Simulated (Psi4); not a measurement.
**C3H6S (propylene sulfide): a chain of runs**

We compute a geometry optimisation (HF/6-31G**), then vibrational wavenumbers (HF/6-31G**) of C3H6S (propylene sulfide). 

The results are computed with Psi4 1.11.

**Experimental background.**

From NIST CCCBDB, for the gas: dipole moment 1.95 D.

The results are compared with them further down.

### 1 The structure to begin with

C3H6S: 10 atoms, total charge 0, spin state singlet. As SMILES, `CC1CS1`. All atoms were displaced at random from a relaxed shape. The run starts from this shape.

Bond lengths: C1–C2 1.380 Å, C2–C3 1.444 Å, C2–S4 1.923 Å, C3–S4 1.859 Å, C1–H5 1.095 Å, C1–H6 1.129 Å, C1–H7 1.240 Å, C2–H8 1.123 Å, C3–H9 1.225 Å, C3–H10 1.066 Å. Some angles: C1–C2–C3 127.4°, C1–C2–S4 122.1°, C3–C2–S4 65.2°, C2–C3–S4 69.9°, C2–S4–C3 44.9°, C1–C2–H8 112.1°, C3–C2–H8 111.7°, S4–C2–H8 110.0°, C2–C1–H5 123.4°, C2–C1–H6 110.3°.

### 2 A structure relaxation at HF/6-31G(d,p) (density fitting, Cartesian functions) (run 1)

job.inp reads:

```
memory 1600 MB

molecule m {
  0 1
  C
  C 1 R2
  C 2 R3 1 A3
  S 3 R4 2 A4 1 D4
  H 1 R5 2 A5 3 D5
  H 1 R6 5 A6 2 D6
  H 1 R7 5 A7 6 D7
  H 2 R8 1 A8 5 D8
  H 3 R9 2 A9 8 D9
  H 3 R10 9 A10 2 D10

  R2 = 1.380133
  R3 = 1.444489
  A3 = 127.42721
  R4 = 1.858863
  A4 = 69.91105
  D4 = 112.59021
  R5 = 1.094713
  A5 = 123.415
  D5 = -144.67238
  R6 = 1.128571
  A6 = 97.64696
  D6 = -120.55743
  R7 = 1.240133
  A7 = 114.59529
  D7 = -100.79545
  R8 = 1.12279
  A8 = 112.1495
  D8 = 70.89059
  R9 = 1.224693
  A9 = 120.59505
  D9 = 145.91558
  R10 = 1.06573
  A10 = 102.53909
  D10 = 146.26919
  symmetry c1
}

set globals {
  geom_maxiter 60
}

e, wfn = optimize("scf/6-31G**", return_wfn=True)
print_variables()
```

Run with:

```bash
$ psi4 -i job.inp -o job.out -n 1
```

job.out:

```text
Psi4 1.11 release

gradient() will perform analytic gradient computation.

   => Loading Basis Set <=

    Name: 6-31G**
    Role: ORBITAL
    Keyword: BASIS

         ---------------------------------------------------------
                                   SCF
                              RHF Reference
                        1 Threads,   1525 MiB Core
         ---------------------------------------------------------

  ==> Geometry <==

    Molecular point group: c1
    Full point group: C1

    Geometry (in Angstrom), charge = 0, multiplicity = 1:

       Center              X                  Y                   Z               Mass
    ------------   -----------------  -----------------  -----------------  -----------------
         C           -0.679356261457     0.329581253431    -1.700050724169    12.000000000000
         C           -0.679356261457     0.329581253431    -0.319917724169    12.000000000000
         C           -0.679356261457    -0.817525141964     0.557974859672    12.000000000000
[... 6 lines of this table left out ...]
         H           -1.271827406055    -0.935069297410     1.436007744728     1.007825032230

  Running in c1 symmetry.

  Rotational constants: A =      0.39601  B =      0.15656  C =      0.12632 [cm^-1]
  Rotational constants: A =  11872.08149  B =   4693.57488  C =   3787.05169 [MHz]
  Nuclear repulsion =  158.194434347623400

  Charge       = 0
  Multiplicity = 1
  Electrons    = 40
  Nalpha       = 20
  Nbeta        = 20

  ==> Algorithm <==

  SCF Algorithm Type is DF.
  DIIS enabled.
  MOM disabled.
  Fractional occupation disabled.
  Guess Type is SAD.
  Energy threshold   = 1.00e-08
  Density threshold  = 1.00e-08
  Integral threshold = 1.00e-12

  ==> Primary Basis <==

  Basis Set: 6-31G**
    Blend: 6-31G**
    Number of shells: 44
    Number of basis functions: 94
    Number of Cartesian functions: 94
    Spherical Harmonics?: false
    Max angular momentum: 2

   => Loading Basis Set <=

    Name: (6-31G** AUX)
    Role: JKFIT
    Keyword: DF_BASIS_SCF

  ==> Integral Setup <==

  DFHelper Memory: AOs need 0.038 GiB; user supplied 1.118 GiB.
  SCF_SUBTYPE=INCORE selected. In-core MEM_DF algorithm will be used.
  Using in-core AOs.

  ==> MemDFJK: Density-Fitted J/K Matrices <==

    J tasked:                   Yes
    K tasked:                   Yes
    wK tasked:                   No
    Memory [MiB]:              1144
    Algorithm:                 Core
    Schwarz Cutoff:           1E-12
    Mask sparsity (%):       1.0412
    Fitting Condition:        1E-10

   => Auxiliary Basis Set <=

  Basis Set: (6-31G** AUX)
    Blend: CC-PVDZ-JKFIT
    Number of shells: 162
    Number of basis functions: 523
    Number of Cartesian functions: 523
    Spherical Harmonics?: false
    Max angular momentum: 3

  Minimum eigenvalue in the overlap matrix is 4.3007446482E-03.
  Reciprocal condition number of the overlap matrix is 5.9439546801E-04.
    Using symmetric orthogonalization.

  ==> Pre-Iterations <==

  SCF Guess: Superposition of Atomic Densities via on-the-fly atomic UHF (no occupation information).

   -------------------------
    Irrep   Nso     Nmo
   -------------------------
     A         94      94
   -------------------------
    Total      94      94
   -------------------------

  ==> Iterations <==

                           Total Energy        Delta E     RMS |[F,P]|

   @DF-RHF iter SAD:  -514.03011051745159   -5.14030e+02   0.00000e+00
   @DF-RHF iter   1:  -514.47201078395028   -4.41900e-01   3.16339e-03 DIIS/ADIIS
   @DF-RHF iter   2:  -514.53202788694136   -6.00171e-02   1.22241e-03 DIIS/ADIIS
   @DF-RHF iter   3:  -514.53901297444270   -6.98509e-03   3.53168e-04 DIIS/ADIIS
   @DF-RHF iter   4:  -514.53993603537367   -9.23061e-04   1.21636e-04 DIIS/ADIIS
   @DF-RHF iter   5:  -514.54002092044902   -8.48851e-05   2.65276e-05 DIIS
   @DF-RHF iter   6:  -514.54002631592039   -5.39547e-06   7.11851e-06 DIIS
   @DF-RHF iter   7:  -514.54002692268239   -6.06762e-07   2.92741e-06 DIIS
   @DF-RHF iter   8:  -514.54002701812306   -9.54407e-08   1.03100e-06 DIIS
   @DF-RHF iter   9:  -514.54002704299126   -2.48682e-08   2.42426e-07 DIIS
   @DF-RHF iter  10:  -514.54002704424829   -1.25704e-09   5.07573e-08 DIIS
   @DF-RHF iter  11:  -514.54002704429024   -4.19504e-11   1.18818e-08 DIIS
   @DF-RHF iter  12:  -514.54002704429217   -1.93268e-12   3.41556e-09 DIIS
  Energy and wave function converged.

  ==> Post-Iterations <==

    Orbital Energies [Eh]
    ---------------------

    Doubly Occupied:

       1A    -91.929506     2A    -11.291895     3A    -11.289967
       4A    -11.249858     5A     -8.938617     6A     -6.621348
       7A     -6.619200     8A     -6.617065     9A     -1.153891
      10A     -0.993849    11A     -0.832106    12A     -0.789402
      13A     -0.666355    14A     -0.622903    15A     -0.577225
      16A     -0.528325    17A     -0.488256    18A     -0.435652
      19A     -0.388901    20A     -0.340168

    Virtual:

      21A      0.143861    22A      0.196718    23A      0.224464
      24A      0.244847    25A      0.260933    26A      0.285522
      27A      0.297455    28A      0.334310    29A      0.412973
[... 21 lines of this table left out ...]
      93A      4.827921    94A      5.005711

    Final Occupation by Irrep:
              A
    DOCC [    20 ]
    NA   [    20 ]
    NB   [    20 ]

  @DF-RHF Final Energy:  -514.54002704429217

   => Energetics <=

[... 1 line left out ...]
    One-Electron Energy =               -1020.7199456271523559
[... 18 lines left out ...]
 Dipole Z            :          4.1187379           -4.5544277           -0.4356898
[... 256 lines left out ...]
                           Total Energy        Delta E     RMS |[F,P]|
[... 5 lines left out ...]
   @DF-RHF iter   4:  -514.58616975363680   -2.88763e-05   1.92749e-05 DIIS
[... 4 lines left out ...]
   @DF-RHF iter   9:  -514.58617409308226   -2.09161e-09   8.16819e-08 DIIS
[... 12 lines left out ...]
  @DF-RHF Final Energy:  -514.58617409323449
[... 21 lines left out ...]
 Dipole X            :          3.8661691           -4.8019463           -0.9357772
[... 92 lines left out ...]
	   Step    Total Energy     Delta E     Max Force     RMS Force      Max Disp      RMS Disp
[... 117 lines left out ...]
   @DF-RHF iter   2:  -514.59430023776827   -4.58342e-04   8.17015e-05 DIIS
[... 4 lines left out ...]
   @DF-RHF iter   7:  -514.59437061248627   -8.10485e-08   5.79523e-07 DIIS
[... 4 lines left out ...]
  Energy and wave function converged.
[... 15 lines left out ...]
    Two-Electron Energy =                 350.5929944342063322
[... 101 lines left out ...]
	                                 ==> Convergence Check <==
[... 111 lines left out ...]
   @DF-RHF iter   0:  -514.57313294395908   -5.14573e+02   6.73186e-04
[... 4 lines left out ...]
   @DF-RHF iter   5:  -514.59510865688731   -4.10067e-07   1.96842e-06 DIIS
[... 4 lines left out ...]
   @DF-RHF iter  10:  -514.59510874792659   -8.18545e-12   7.43962e-09 DIIS
[... 15 lines left out ...]
    One-Electron Energy =               -1025.4658714825106927
[... 18 lines left out ...]
 Dipole Z            :          3.9387749           -4.3140628           -0.3752879
[... 193 lines left out ...]
                           Total Energy        Delta E     RMS |[F,P]|
[... 5 lines left out ...]
   @DF-RHF iter   4:  -514.59528059475474   -4.44582e-07   2.09988e-06 DIIS
[... 4 lines left out ...]
   @DF-RHF iter   9:  -514.59528068936493   -1.21645e-11   9.30159e-09 DIIS
[... 15 lines left out ...]
    One-Electron Energy =               -1025.6836732151318756
[... 18 lines left out ...]
 Dipole Z            :          3.9328729           -4.3055697           -0.3726968
[... 193 lines left out ...]
                           Total Energy        Delta E     RMS |[F,P]|
[... 5 lines left out ...]
   @DF-RHF iter   4:  -514.59530783970433   -1.83833e-07   1.02054e-06 DIIS
[... 4 lines left out ...]
   @DF-RHF iter   9:  -514.59530786387847   -3.06954e-12   4.16049e-09 DIIS
[... 15 lines left out ...]
    One-Electron Energy =               -1025.5879222433859468
[... 18 lines left out ...]
 Dipole Z            :          3.9492008           -4.3212808           -0.3720800
[... 193 lines left out ...]
                           Total Energy        Delta E     RMS |[F,P]|
[... 5 lines left out ...]
   @DF-RHF iter   4:  -514.59531891223935   -4.74772e-08   7.02942e-07 DIIS
[... 4 lines left out ...]
  Energy and wave function converged.
[... 15 lines left out ...]
    Two-Electron Energy =                 350.4893654201401887
[... 101 lines left out ...]
	                                 ==> Convergence Check <==
[... 111 lines left out ...]
   @DF-RHF iter   0:  -514.59541785053807   -5.14595e+02   6.81247e-05
[... 4 lines left out ...]
   @DF-RHF iter   5:  -514.59532605490188   -1.07366e-09   7.00734e-08 DIIS
[... 7 lines left out ...]
    Final Occupation by Irrep:
[... 12 lines left out ...]
    Total Energy =                       -514.5953260550310233
[... 102 lines left out ...]
	Measures of convergence in internal coordinates in au.
[... 110 lines left out ...]
   @DF-RHF iter   1:  -514.59532543254647   -1.52729e-04   2.66535e-05 DIIS
[... 4 lines left out ...]
   @DF-RHF iter   6:  -514.59533246749186   -1.17893e-10   4.00978e-08 DIIS
[... 12 lines left out ...]
  @DF-RHF Final Energy:  -514.59533246753665
[... 21 lines left out ...]
 Dipole X            :          3.8040908           -4.6926571           -0.8885663
[... 92 lines left out ...]
	   Step    Total Energy     Delta E     Max Force     RMS Force      Max Disp      RMS Disp
[... 106 lines left out ...]
   @DF-RHF iter   2:  -514.59533314001351   -4.72491e-07   2.53658e-06 DIIS
[... 4 lines left out ...]
   @DF-RHF iter   7:  -514.59533321425897   -1.86446e-11   7.80538e-09 DIIS
[... 36 lines left out ...]
    One-Electron Energy =               -1025.6911468258886089
[... 18 lines left out ...]
 Dipole Z            :          3.9534479           -4.3270448           -0.3735970
[... 12 lines left out ...]
    Molecular point group: c1
    Full point group: C1

    Geometry (in Angstrom), charge = 0, multiplicity = 1:

       Center              X                  Y                   Z               Mass
    ------------   -----------------  -----------------  -----------------  -----------------
         C           -0.658022684808     0.390327723550    -1.721104385473    12.000000000000
         C           -0.658022684808     0.390327723550    -0.211088540490    12.000000000000
         C           -0.658022684808    -0.875103903120     0.540985936578    12.000000000000
[... 6 lines of this table left out ...]
         H           -1.229120326624    -0.936688276982     1.450071103492     1.007825032230

  Nuclear repulsion =  160.612489070410788

   => Auxiliary Basis Set <=

  Basis Set: (6-31G** AUX)
    Blend: CC-PVDZ-JKFIT
    Number of shells: 162
    Number of basis functions: 523
    Number of Cartesian functions: 523
    Spherical Harmonics?: false
    Max angular momentum: 3

  -Total Gradient:
     Atom            X                  Y                   Z
    ------   -----------------  -----------------  -----------------
       1        0.000014832089     0.000018857618    -0.000000502384
       2        0.000006887065    -0.000034705342     0.000019847981
       3        0.000031900968     0.000081610194    -0.000027254590
[... 6 lines of this table left out ...]
      10       -0.000005009144    -0.000003653901     0.000011881184

	total time  =          1 seconds =       0.02 minutes

    			-----------------------------------------

    			 OPTKING 3.0: for geometry optimizations

    			        with contributions from

    			-----------------------------------------

	                            ===> Fragment 1 <==

	 Z (Atomic Numbers)          Masses                          Geom
	       6.000000            12.000000         -1.24348266  0.73761250 -3.25241592
	       6.000000            12.000000         -1.24348266  0.73761250 -0.39889953
	       6.000000            12.000000         -1.24348266 -1.65370671  1.02231526
[... 6 lines of this table left out ...]
	       1.000000             1.007825         -2.32270079 -1.77008431  2.74023725

	 - Coordinate -           - BOHR/RAD -       - ANG/DEG -
	 R(1,2)           =         2.853516           1.510016
	 R(1,5)           =         2.048319           1.083924
	 R(1,6)           =         2.047648           1.083569
[... 46 lines of this table left out ...]
	 D(8,2,3,10)      =         0.044047           2.523709

	        --- Internal Coordinate Step in ANG or DEG, aJ/ANG or AJ/DEG ---
	-------------------------------------------------------------------------------
	           Coordinate      Previous         Force          Change          New
	           ----------      --------        ------          ------        ------
	               R(1,2)       1.51002        0.00032        0.00005       1.51006
	               R(1,5)       1.08392        0.00010        0.00002       1.08395
	               R(1,6)       1.08357       -0.00000       -0.00000       1.08357
[... 46 lines of this table left out ...]
	          D(8,2,3,10)       2.52371        0.00000        0.01556       2.53927
	-------------------------------------------------------------------------------

	                                 ==> Convergence Check <==

	Measures of convergence in internal coordinates in au.

	Criteria marked as inactive (o), active & met (*), and active & unmet ( ).

	----------------------------------------------------------------------------------------------
	   Step    Total Energy     Delta E     Max Force     RMS Force      Max Disp      RMS Disp
	----------------------------------------------------------------------------------------------
	  Convergence Criteria     1.00e-06 *    3.00e-04 *             o    1.20e-03 *             o
	----------------------------------------------------------------------------------------------
	    10    -514.59533321   -7.47e-07 *    5.04e-05 *    1.41e-05 o    6.96e-04 *    2.32e-04 o  ~
	----------------------------------------------------------------------------------------------

Next Geometry in Ang
	Fragment 1 (Ang)

	    C  -0.6581094122   0.3903233478  -1.7211425310
	    C  -0.6579995009   0.3903314730  -0.2110787766
	    C  -0.6580997665  -0.8751328636   0.5410485707
[... 6 lines of this table left out ...]
	    H  -1.2292125599  -0.9366560709   1.4501034483

    Final optimized geometry and variables:
    Molecular point group: c1
    Full point group: C1

    Geometry (in Angstrom), charge = 0, multiplicity = 1:

    C
    C             1          R2
    C             2          R3      1          A3
    S             3          R4      2          A4      1          D4
    H             1          R5      2          A5      3          D5
    H             1          R6      5          A6      2          D6
    H             1          R7      5          A7      6          D7
    H             2          R8      1          A8      5          D8
    H             3          R9      2          A9      8          D9
    H             3         R10      9         A10      2         D10

    A10       =  114.7109416979
    A3        =  120.7239681337
    A4        =   66.3641309704
    A5        =  110.8867896051
    A6        =  108.2541241079
    A7        =  108.1713347304
    A8        =  114.6288180110
    A9        =  118.0052821849
    D10       =  147.6312253598
    D4        =  110.4361176522
    D5        = -155.9577867012
    D6        = -121.9662034286
    D7        = -117.5595824982
    D8        =   58.5066338896
    D9        =  148.8283318352
    R10       =    1.0753515668
    R2        =    1.5100158450
    R3        =    1.4720506856
    R4        =    1.8143244181
    R5        =    1.0839239142
    R6        =    1.0835687873
    R7        =    1.0871819673
    R8        =    1.0770225131
    R9        =    1.0760857215

  Variable Map:
  ----------------------------------------------------------------------------
  "CURRENT ENERGY"           =>    -514.595333214259
  "CURRENT REFERENCE ENERGY" =>    -514.595333214259
  "DD SOLVATION ENERGY"      =>       0.000000000000
  "HF KINETIC ENERGY"        =>     514.380316561748
  "HF POTENTIAL ENERGY"      =>   -1028.975649776007
  "HF TOTAL ENERGY"          =>    -514.595333214259
  "HF VIRIAL RATIO"          =>       2.000418011043
  "NUCLEAR REPULSION ENERGY" =>     160.612489070411
  "ONE-ELECTRON ENERGY"      =>   -1025.691146825889
  "OPTIMIZATION ITERATIONS"  =>      10.000000000000
  "PCM POLARIZATION ENERGY"  =>       0.000000000000
  "PE ENERGY"                =>       0.000000000000
  "SCF ITERATION ENERGY"     =>    -514.595333214259
  "SCF ITERATIONS"           =>       7.000000000000
  "SCF TOTAL ENERGY"         =>    -514.595333214259
  "TWO-ELECTRON ENERGY"      =>     350.483324541219

  Array Variable Map:
  ----------------------------------------------------------------------------
  "CURRENT DIPOLE"           =>      -0.888771871437 ... -0.373596966117 1 by 3
  "CURRENT GRADIENT"         =>       0.000014832089 ... 0.000011881184 10 by 3
  "HF TOTAL GRADIENT"        =>       0.000014832089 ... 0.000011881184 10 by 3
  "SCF DIPOLE"               =>      -0.888771871437 ... -0.373596966117 1 by 3
  "SCF TOTAL ENERGIES"       =>    -514.595157143571 ... -514.595333214259 1 by 8
  "SCF TOTAL GRADIENT"       =>       0.000014832089 ... 0.000011881184 10 by 3

    Psi4 run time: 0:00:22.50

[set-up sections that repeat, and orbital energies of the middle runs, are left out above]
```

On the terminal:

```text
Optimizer: Optimization complete!
```

Run time: 25 s. Hardware: 1 thread of Intel Xeon Platinum 8259CL at 2.50GHz (Skylake/Cascade Lake), shared host; peak memory 0.27 GiB.

Step by step:

```tsv
step	energy from the first frame kept (eV)	largest force (eV/Å)
0	0.0000	8.9405
1	-1.2557	3.1403
2	-1.4788	0.7536
3	-1.4988	0.4003
4	-1.5035	0.1004
5	-1.5043	0.0507
6	-1.5046	0.0234
7	-1.5048	0.0243
8	-1.5049	0.0165
9	-1.5050	0.0047
```

After the run. Bond lengths: C1–C2 1.510 Å, C2–C3 1.472 Å, C2–S4 1.821 Å, C3–S4 1.814 Å, C1–H5 1.084 Å, C1–H6 1.084 Å, C1–H7 1.087 Å, C2–H8 1.077 Å, C3–H9 1.076 Å, C3–H10 1.075 Å. Some angles: C1–C2–C3 120.7°, C1–C2–S4 118.9°, C3–C2–S4 65.9°, C2–C3–S4 66.4°, C2–S4–C3 47.8°, C1–C2–H8 114.6°, C3–C2–H8 115.6°, S4–C2–H8 112.3°, C2–C1–H5 110.9°, C2–C1–H6 111.0°.

[end of part 1 of 2]
